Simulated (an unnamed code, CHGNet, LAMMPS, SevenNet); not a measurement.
**How well does each level of theory give the elastic constant C13 of hcp Mg?**

Reference value: 21.7 GPa (measured, 0 K, extrapolated to 0 K; zero-point effects included; as tabulated in Ibrahim et al. (2023), arXiv:2305.03577).

| level (code) | value (GPa) | cell (Å³/atom) | difference (%) |
|---|---|---|---|
| Lennard-Jones jacobson2022 (LAMMPS) | 39.2 | 22.97 | +81 |
| CHGNet 0.3.0 | 26.4 | 22.85 | +22 |
| SevenNet-0 | 31.2 | 22.96 | +44 |
| LDA (unnamed code) | 21.9 | 21.61 | +0.9 |
| PBE (unnamed code) | 19.9 | 22.95 | -8.3 |
| PBEsol (unnamed code) | 20.1 | 22.51 | -7.4 |
| r²SCAN (unnamed code) | 20.3 | 22.57 | -6.5 |

Leaving aside Lennard-Jones jacobson2022 (a pair potential fitted to the lattice constant and cohesive energy, not to elastic constants): Once the reference is moved by up to 5.0 % (a margin picked here for doubts on the reference and the settings, and for temperature and zero-point motion) and values within 1.7 % count as equal, the nearest can be LDA (+0.9 %), r²SCAN (-6.5 %) or PBEsol (-7.4 %). Farthest off among them: SevenNet-0 (+44 %).

The measured value isn't corrected to a static lattice, so vibrations enter the comparison.  Each level is taken at its own relaxed cell. Cutoffs differ between the levels. The unnamed code's density-functional and Hartree–Fock values are scalar-relativistic unless marked +SOC, with PAW data made under PBE.

Empirical potentials are fitted to chosen data, and what lay outside the fit can be far off, as C13 is here for Lennard-Jones jacobson2022. Machine-learned potentials (CHGNet 0.3.0, SevenNet-0) are trained on DFT data: agreement for a solid inside that data doesn't show that they carry over to others.

Differences are worked out from the printed values.

The unnamed code is a first-principles code.
